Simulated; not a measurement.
# CH₃Al (singlet): r2SCAN, PBE0 over a scan of the distance Al1–H3, cc-pVDZ

How well do these functionals follow the top wave-function level for CH₃Al (singlet) over a scan of the distance Al1–H3?

Computed with an electronic-structure code, Gaussian basis. Level: cc-pVDZ, all electrons in the functionals.

To be run: r2SCAN, PBE0, at 1.282 Å; 1.397 Å; 1.583 Å; 1.698 Å; 1.906 Å; 2.231 Å; 2.513 Å; 2.911 Å; 3.444 Å; 4.240 Å; 5.477 Å.

23 further runs of the same task are left out: 2 for a known fault of the program, 16 that didn't finish, 5 set aside as unsound or not needed.

### 1 The system

The geometry derives from a PBE0/def2-TZVP stationary point (not a proven minimum). One bond is set to the value named and the two fragments are kept rigid.

5 atoms, charge 0, spin multiplicity 1.

Atoms are counted from 1 here; the program's logs count them from 0.

Bond lengths: Al1–C2 1.845 Å, Al1–H3 1.583 Å, Al1–H4 1.583 Å, C2–H5 1.084 Å. Angles: C2–Al1–H3 115.2°, C2–Al1–H4 115.2°, H3–Al1–H4 129.7°, Al1–C2–H5 180.0°.

No dispersion term is added.

The geometry shown and the zero of energy belong to the point 1.583 Å. The yardstick, UCCSD(T), and other wave-function levels (R restricted, U unrestricted, valence and pair active spaces) come from earlier runs.

### 2 r2SCAN, 1.282 Å

The input, in.yaml:

```yaml
crystal:
  periodic: [false, false, false]
  atoms:
    - {symbol: Al, position_ang: [0.000000, 0.006530, 0.568456]}
    - {symbol: C, position_ang: [0.000000, 0.006530, -1.276591]}
    - {symbol: H, position_ang: [0.000000, 1.166817, 1.113670]}
    - {symbol: H, position_ang: [0.000000, -1.425946, 1.241570]}
    - {symbol: H, position_ang: [0.000000, 0.006530, -2.360280]}
basis:
  gaussian: {orbitals: cc-pVDZ}
magnetization: {spin_polarized: true, initial_magnetization: 0}
hamiltonian: {xc: {name: r2SCAN}}
output: {forces: true}
```

Command:

```console
dft run in.yaml --threads 1 --pin off --events-out ev --progress --plain --max-ram 2393MiB
```

The log of the run (excerpt; [...] marks lines left out):

```text
Functional definition: r2SCAN
  name "r2SCAN"
  cite "Furness, Kaplan, Ning, Perdew & Sun, J. Phys. Chem. Lett. 11, 8208 (2020) doi:10.1021/acs.jpclett.0c02405"
  cite "Furness, Kaplan, Ning, Perdew & Sun, J. Phys. Chem. Lett. 11, 9248 (2020) doi:10.1021/acs.jpclett.0c03077"
  parent r2scan
[...]
607 factors; their error is unknown
[...]
mean field -7676.08954012 eV, -282.0910875591 hartree, gradient 5.5e-7 eV, S^2 0.946652; 6 other end points of the search recorded, 0 dependent functions left out
[...]
reference -7676.08955465 eV, -282.0910880928 hartree; 11, 11 occupied and 36, 36 virtual orbitals, 607 factors
Total energy: -7676.08955465 eV, -282.0910880928 hartree
Atom 0 at     0.000000     0.006530     0.568456 Å, force     0.000000    -6.637406    -2.516523 eV/Å
Atom 1 at     0.000000     0.006530    -1.276591 Å, force     0.000000    -0.038036    -0.803120 eV/Å
Atom 2 at     0.000000     1.166817     1.113670 Å, force    -0.000000     6.797817     3.487651 eV/Å
Atom 3 at     0.000000    -1.425946     1.241570 Å, force     0.000000    -0.106417     0.206023 eV/Å
Atom 4 at     0.000000     0.006530    -2.360280 Å, force    -0.000000    -0.015959    -0.374033 eV/Å
Dipole moment:    -0.000000     0.073465    -0.068545 e Å
```

It took 18 s on 1 thread of Arm Neoverse V1, shared host.

From the report: ⟨S²⟩ of the determinant 0.947 (pure singlet: 0.00). The determinant is far from a pure spin state, so its energy mixes those of several spin states (harmless only where they are near-degenerate, as at dissociation).

### 3 r2SCAN, 1.397 Å

The input, in.yaml:

```yaml
crystal:
  periodic: [false, false, false]
  atoms:
    - {symbol: Al, position_ang: [0.000000, 0.004033, 0.567283]}
    - {symbol: C, position_ang: [0.000000, 0.004033, -1.277764]}
    - {symbol: H, position_ang: [0.000000, 1.268402, 1.161404]}
    - {symbol: H, position_ang: [0.000000, -1.428443, 1.240397]}
    - {symbol: H, position_ang: [0.000000, 0.004033, -2.361453]}
basis:
  gaussian: {orbitals: cc-pVDZ}
magnetization: {spin_polarized: true, initial_magnetization: 0}
hamiltonian: {xc: {name: r2SCAN}}
```

Same command.

The log of the run (excerpt; [...] marks lines left out):

```text
Functional definition: r2SCAN
  name "r2SCAN"
  cite "Furness, Kaplan, Ning, Perdew & Sun, J. Phys. Chem. Lett. 11, 8208 (2020) doi:10.1021/acs.jpclett.0c02405"
  cite "Furness, Kaplan, Ning, Perdew & Sun, J. Phys. Chem. Lett. 11, 9248 (2020) doi:10.1021/acs.jpclett.0c03077"
  parent r2scan
[...]
607 factors; their error is unknown
[...]
mean field -7676.72553425 eV, -282.1144599123 hartree, gradient 6.0e-6 eV, S^2 0.947174; 6 other end points of the search recorded, 0 dependent functions left out
reference -7676.72554872 eV, -282.1144604440 hartree; 11, 11 occupied and 36, 36 virtual orbitals, 607 factors
Total energy: -7676.72554872 eV, -282.1144604440 hartree
```

Wall time 13 s (1 thread of Arm Neoverse V1, shared host).

From the report: ⟨S²⟩ of the determinant 0.947 (pure singlet: 0.00). The determinant is far from a pure spin state, so its energy mixes those of several spin states (harmless only where they are near-degenerate, as at dissociation).

### 4 r2SCAN, 1.583 Å

The input, in.yaml:

```yaml
crystal:
  periodic: [false, false, false]
  atoms:
    - {symbol: Al, position_ang: [0.000000, 0.000000, 0.565388]}
    - {symbol: C, position_ang: [0.000000, 0.000000, -1.279659]}
    - {symbol: H, position_ang: [0.000000, 1.432477, 1.238502]}
    - {symbol: H, position_ang: [0.000000, -1.432476, 1.238502]}
    - {symbol: H, position_ang: [0.000000, 0.000000, -2.363348]}
basis:
  gaussian: {orbitals: cc-pVDZ}
magnetization: {spin_polarized: true, initial_magnetization: 0}
hamiltonian: {xc: {name: r2SCAN}}
```

The command is unchanged.

The log of the run (excerpt; [...] marks lines left out):

```text
Functional definition: r2SCAN
  name "r2SCAN"
  cite "Furness, Kaplan, Ning, Perdew & Sun, J. Phys. Chem. Lett. 11, 8208 (2020) doi:10.1021/acs.jpclett.0c02405"
  cite "Furness, Kaplan, Ning, Perdew & Sun, J. Phys. Chem. Lett. 11, 9248 (2020) doi:10.1021/acs.jpclett.0c03077"
  parent r2scan
[...]
607 factors; their error is unknown
[...]
mean field -7677.04251881 eV, -282.1261088799 hartree, gradient 5.5e-6 eV, S^2 0.948301; 6 other end points of the search recorded, 0 dependent functions left out
reference -7677.04253315 eV, -282.1261094070 hartree; 11, 11 occupied and 36, 36 virtual orbitals, 607 factors
Total energy: -7677.04253315 eV, -282.1261094070 hartree
```

Run time: 13 s. Hardware: 1 thread of Arm Neoverse V1, shared host.

From the report: ⟨S²⟩ of the determinant 0.948 (pure singlet: 0.00). The determinant is far from a pure spin state, so its energy mixes those of several spin states (harmless only where they are near-degenerate, as at dissociation).

### 5 r2SCAN, 1.698 Å

The input, in.yaml:

```yaml
crystal:
  periodic: [false, false, false]
  atoms:
    - {symbol: Al, position_ang: [0.000000, -0.002502, 0.564212]}
    - {symbol: C, position_ang: [0.000000, -0.002502, -1.280835]}
    - {symbol: H, position_ang: [0.000000, 1.534290, 1.286343]}
    - {symbol: H, position_ang: [0.000000, -1.434978, 1.237326]}
    - {symbol: H, position_ang: [0.000000, -0.002502, -2.364524]}
basis:
  gaussian: {orbitals: cc-pVDZ}
magnetization: {spin_polarized: true, initial_magnetization: 0}
hamiltonian: {xc: {name: r2SCAN}}
```

The command is unchanged.

The log of the run (excerpt; [...] marks lines left out):

```text
Functional definition: r2SCAN
  name "r2SCAN"
  cite "Furness, Kaplan, Ning, Perdew & Sun, J. Phys. Chem. Lett. 11, 8208 (2020) doi:10.1021/acs.jpclett.0c02405"
  cite "Furness, Kaplan, Ning, Perdew & Sun, J. Phys. Chem. Lett. 11, 9248 (2020) doi:10.1021/acs.jpclett.0c03077"
  parent r2scan
[...]
607 factors; their error is unknown
[...]
mean field -7676.97893923 eV, -282.1237723734 hartree, gradient 8.0e-6 eV, S^2 0.949134; 6 other end points of the search recorded, 0 dependent functions left out
reference -7676.97895350 eV, -282.1237728979 hartree; 11, 11 occupied and 36, 36 virtual orbitals, 607 factors
Total energy: -7676.97895350 eV, -282.1237728979 hartree
```

Wall time 13 s (1 thread of Arm Neoverse V1, shared host).

From the report: ⟨S²⟩ of the determinant 0.949 (pure singlet: 0.00). The determinant is far from a pure spin state, so its energy mixes those of several spin states (harmless only where they are near-degenerate, as at dissociation).

From 1.583 Å: +6.1 kJ/mol.

### 6 r2SCAN, 1.906 Å

The input, in.yaml:

```yaml
crystal:
  periodic: [false, false, false]
  atoms:
    - {symbol: Al, position_ang: [0.000000, -0.007019, 0.562090]}
    - {symbol: C, position_ang: [0.000000, -0.007019, -1.282957]}
    - {symbol: H, position_ang: [0.000000, 1.718026, 1.372680]}
    - {symbol: H, position_ang: [0.000000, -1.439495, 1.235204]}
    - {symbol: H, position_ang: [0.000000, -0.007019, -2.366646]}
basis:
  gaussian: {orbitals: cc-pVDZ}
magnetization: {spin_polarized: true, initial_magnetization: 0}
hamiltonian: {xc: {name: r2SCAN}}
```

Launched as before.

The log of the run (excerpt; [...] marks lines left out):

```text
Functional definition: r2SCAN
  name "r2SCAN"
  cite "Furness, Kaplan, Ning, Perdew & Sun, J. Phys. Chem. Lett. 11, 8208 (2020) doi:10.1021/acs.jpclett.0c02405"
  cite "Furness, Kaplan, Ning, Perdew & Sun, J. Phys. Chem. Lett. 11, 9248 (2020) doi:10.1021/acs.jpclett.0c03077"
  parent r2scan
[...]
607 factors; their error is unknown
[...]
mean field -7676.60656669 eV, -282.1100879351 hartree, gradient 9.8e-6 eV, S^2 0.950715; 6 other end points of the search recorded, 0 dependent functions left out
reference -7676.60658088 eV, -282.1100884564 hartree; 11, 11 occupied and 36, 36 virtual orbitals, 607 factors
Total energy: -7676.60658088 eV, -282.1100884564 hartree
```

Wall time 14 s (1 thread of Arm Neoverse V1, shared host).

From the report: ⟨S²⟩ of the determinant 0.951 (pure singlet: 0.00). The determinant is far from a pure spin state, so its energy mixes those of several spin states (harmless only where they are near-degenerate, as at dissociation).

From 1.583 Å: +42.1 kJ/mol.

### 7 r2SCAN, 2.231 Å

The input, in.yaml:

```yaml
crystal:
  periodic: [false, false, false]
  atoms:
    - {symbol: Al, position_ang: [0.000000, -0.014075, 0.558774]}
    - {symbol: C, position_ang: [0.000000, -0.014075, -1.286273]}
    - {symbol: H, position_ang: [0.000000, 2.005114, 1.507582]}
    - {symbol: H, position_ang: [0.000000, -1.446551, 1.231888]}
    - {symbol: H, position_ang: [0.000000, -0.014075, -2.369962]}
basis:
  gaussian: {orbitals: cc-pVDZ}
magnetization: {spin_polarized: true, initial_magnetization: 0}
hamiltonian: {xc: {name: r2SCAN}}
```

The command is unchanged.

The log of the run (excerpt; [...] marks lines left out):

```text
Functional definition: r2SCAN
  name "r2SCAN"
  cite "Furness, Kaplan, Ning, Perdew & Sun, J. Phys. Chem. Lett. 11, 8208 (2020) doi:10.1021/acs.jpclett.0c02405"
  cite "Furness, Kaplan, Ning, Perdew & Sun, J. Phys. Chem. Lett. 11, 9248 (2020) doi:10.1021/acs.jpclett.0c03077"
  parent r2scan
[...]
607 factors; their error is unknown
[...]
mean field -7675.77541738 eV, -282.0795437614 hartree, gradient 7.2e-6 eV, S^2 0.953084; 7 other end points of the search recorded, 0 dependent functions left out
reference -7675.77543157 eV, -282.0795442828 hartree; 11, 11 occupied and 36, 36 virtual orbitals, 607 factors
Total energy: -7675.77543157 eV, -282.0795442828 hartree
```

Wall time 19 s (1 thread of Arm Neoverse V1, shared host).

From the report: ⟨S²⟩ of the determinant 0.953 (pure singlet: 0.00). The determinant is far from a pure spin state, so its energy mixes those of several spin states (harmless only where they are near-degenerate, as at dissociation).

From 1.583 Å: +122.3 kJ/mol.

### 8 r2SCAN, 2.513 Å

The input, in.yaml:

```yaml
crystal:
  periodic: [false, false, false]
  atoms:
    - {symbol: Al, position_ang: [0.000000, -0.020198, 0.555897]}
    - {symbol: C, position_ang: [0.000000, -0.020198, -1.289150]}
    - {symbol: H, position_ang: [0.000000, 2.254219, 1.624635]}
    - {symbol: H, position_ang: [0.000000, -1.452674, 1.229011]}
    - {symbol: H, position_ang: [0.000000, -0.020198, -2.372839]}
basis:
  gaussian: {orbitals: cc-pVDZ}
magnetization: {spin_polarized: true, initial_magnetization: 0}
hamiltonian: {xc: {name: r2SCAN}}
```

Same command.

The log of the run (excerpt; [...] marks lines left out):

```text
Functional definition: r2SCAN
  name "r2SCAN"
  cite "Furness, Kaplan, Ning, Perdew & Sun, J. Phys. Chem. Lett. 11, 8208 (2020) doi:10.1021/acs.jpclett.0c02405"
  cite "Furness, Kaplan, Ning, Perdew & Sun, J. Phys. Chem. Lett. 11, 9248 (2020) doi:10.1021/acs.jpclett.0c03077"
  parent r2scan
[...]
607 factors; their error is unknown
[...]
mean field -7675.05809633 eV, -282.0531826989 hartree, gradient 8.3e-6 eV, S^2 1.075157; 16 other end points of the search recorded, 0 dependent functions left out
reference -7675.05811089 eV, -282.0531832340 hartree; 11, 11 occupied and 36, 36 virtual orbitals, 607 factors
Total energy: -7675.05811089 eV, -282.0531832340 hartree
```

Run time: 37 s. Hardware: 1 thread of Arm Neoverse V1, shared host.

From the report: ⟨S²⟩ of the determinant 1.075 (pure singlet: 0.00). The determinant is far from a pure spin state, so its energy mixes those of several spin states (harmless only where they are near-degenerate, as at dissociation).

From 1.583 Å: +191.5 kJ/mol.

### 9 r2SCAN, 2.911 Å

The input, in.yaml:

```yaml
crystal:
  periodic: [false, false, false]
  atoms:
    - {symbol: Al, position_ang: [0.000000, -0.028839, 0.551837]}
    - {symbol: C, position_ang: [0.000000, -0.028839, -1.293210]}
    - {symbol: H, position_ang: [0.000000, 2.605791, 1.789837]}
    - {symbol: H, position_ang: [0.000000, -1.461315, 1.224951]}
    - {symbol: H, position_ang: [0.000000, -0.028839, -2.376899]}
basis:
  gaussian: {orbitals: cc-pVDZ}
magnetization: {spin_polarized: true, initial_magnetization: 0}
hamiltonian: {xc: {name: r2SCAN}}
```

Same command.

The log of the run (excerpt; [...] marks lines left out):

```text
Functional definition: r2SCAN
  name "r2SCAN"
  cite "Furness, Kaplan, Ning, Perdew & Sun, J. Phys. Chem. Lett. 11, 8208 (2020) doi:10.1021/acs.jpclett.0c02405"
  cite "Furness, Kaplan, Ning, Perdew & Sun, J. Phys. Chem. Lett. 11, 9248 (2020) doi:10.1021/acs.jpclett.0c03077"
  parent r2scan
[...]
607 factors; their error is unknown
[...]
mean field -7674.45915161 eV, -282.0311718863 hartree, gradient 8.8e-6 eV, S^2 1.371232; 10 other end points of the search recorded, 0 dependent functions left out
reference -7674.45916683 eV, -282.0311724457 hartree; 11, 11 occupied and 36, 36 virtual orbitals, 607 factors
Total energy: -7674.45916683 eV, -282.0311724457 hartree
```

Run time: 23 s. Hardware: 1 thread of Arm Neoverse V1, shared host.

From the report: ⟨S²⟩ of the determinant 1.371 (pure singlet: 0.00). The determinant is far from a pure spin state, so its energy mixes those of several spin states (harmless only where they are near-degenerate, as at dissociation).

From 1.583 Å: +249.3 kJ/mol.

### 10 r2SCAN, 3.444 Å

The input, in.yaml:

```yaml
crystal:
  periodic: [false, false, false]
  atoms:
    - {symbol: Al, position_ang: [0.000000, -0.040411, 0.546399]}
    - {symbol: C, position_ang: [0.000000, -0.040411, -1.298648]}
    - {symbol: H, position_ang: [0.000000, 3.076616, 2.011075]}
    - {symbol: H, position_ang: [0.000000, -1.472887, 1.219513]}
    - {symbol: H, position_ang: [0.000000, -0.040411, -2.382337]}
basis:
  gaussian: {orbitals: cc-pVDZ}
magnetization: {spin_polarized: true, initial_magnetization: 0}
hamiltonian: {xc: {name: r2SCAN}}
output: {forces: true}
```

The command is unchanged.

The log of the run:

```text
Functional definition: r2SCAN
  name "r2SCAN"
  cite "Furness, Kaplan, Ning, Perdew & Sun, J. Phys. Chem. Lett. 11, 8208 (2020) doi:10.1021/acs.jpclett.0c02405"
  cite "Furness, Kaplan, Ning, Perdew & Sun, J. Phys. Chem. Lett. 11, 9248 (2020) doi:10.1021/acs.jpclett.0c03077"
  parent r2scan
  parameter k0 = 0.174
  parameter k1 = 0.065
  parameter a1 = 4.9479
  exchange = r2scan_x(k0 = k0, k1 = k1, a1 = a1)
  correlation = r2scan_c
607 factors; their error is unknown
mean field evaluation 1: about -7640.0642 eV, gradient 5.7e1 eV
mean field evaluation 2: about -7489.5331 eV, gradient 8.9e1 eV
mean field evaluation 4: about -7662.1951 eV, gradient 1.8e1 eV
mean field evaluation 8: about -7666.2382 eV, gradient 1.8e1 eV
mean field evaluation 16: about -7672.6390 eV, gradient 5.2e-4 eV
mean field evaluation 32: about -7674.0894 eV, gradient 4.4e-2 eV
mean field evaluation 64: about -7673.9264 eV, gradient 2.2e0 eV
mean field evaluation 96: about -7673.3456 eV, gradient 2.6e0 eV
mean field evaluation 128: about -7671.7979 eV, gradient 6.1e0 eV
mean field -7674.08956469 eV, -282.0175898176 hartree, gradient 5.1e-6 eV, S^2 1.498403; 11 other end points of the search recorded, 0 dependent functions left out
the calculation of the forces begins
reference -7674.08958042 eV, -282.0175903958 hartree; 11, 11 occupied and 36, 36 virtual orbitals, 607 factors
Total energy: -7674.08958042 eV, -282.0175903958 hartree
Atom 0 at     0.000000    -0.040411     0.546399 Å, force     0.000000     0.390102     0.146064 eV/Å
Atom 1 at     0.000000    -0.040411    -1.298648 Å, force    -0.000000    -0.477298     0.093994 eV/Å
Atom 2 at     0.000000     3.076616     2.011075 Å, force    -0.000000    -0.394972    -0.173683 eV/Å
Atom 3 at     0.000000    -1.472887     1.219513 Å, force    -0.000000     0.035637     0.307356 eV/Å
Atom 4 at     0.000000    -0.040411    -2.382337 Å, force     0.000000     0.446532    -0.373731 eV/Å
Dipole moment:     0.000000    -0.107779    -0.091460 e Å
```

Run time: 20 s. Hardware: 1 thread of Arm Neoverse V1, shared host.

From the report: ⟨S²⟩ of the determinant 1.498 (pure singlet: 0.00). The determinant is far from a pure spin state, so its energy mixes those of several spin states (harmless only where they are near-degenerate, as at dissociation).

From 1.583 Å: +284.9 kJ/mol.

(Part 1 of 3 ends here.)
